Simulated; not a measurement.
Q: MnF2 (rutile, P4_2/mnm) is relaxed with the unnamed program at the r²SCAN level (PAW). What lattice parameters of the conventional cell result?

A: a = 4.867 Å, c = 3.294 Å.

These are the values of the symmetrised cell.

Q: Give the free coordinates with the occupied sites.

A: In one choice of origin and axes:

```csv
atom,site,symmetry,x,y,z
Mn,2a,m.mm,0.0000,0.0000,0.0000
F,4f,m.2m,0.3039,0.3039,0.0000
```

Q: Is it a metal or does it have a gap at this level?

A: A gap of 3.00 eV, indirect.

Measured, for comparison: gap (eV) 9.90 [the source doubts the polymorph; temperature not stated; as given in Protik Das, Timur Bazhirov, Journal of Physics Conference Series (2019), arXiv:1808.05325] against 3.00; a (Å) 4.874 [temperature not stated; as given in Cinthia Antunes Corrêa, Karel Výborný, Physical review. B. (2018), arXiv:1805.11339] against 4.867; c (Å) 3.311 [temperature not stated; as given in Cinthia Antunes Corrêa, Karel Výborný, Physical review. B. (2018), arXiv:1805.11339] against 3.294. The calculation is for a static lattice.

The r²SCAN relaxation kept the symmetry of its start, as lowered by the spin order. Magnetic state: antiferromagnetic, chosen from 5 collinear starts compared on coarse meshes (ties went to the first, and starts can fall back to one state), not a proven ground state. Other orbital occupations within this spin state were not tried. No Hubbard U is applied.

Potentials: the later of the program's two PAW sets.
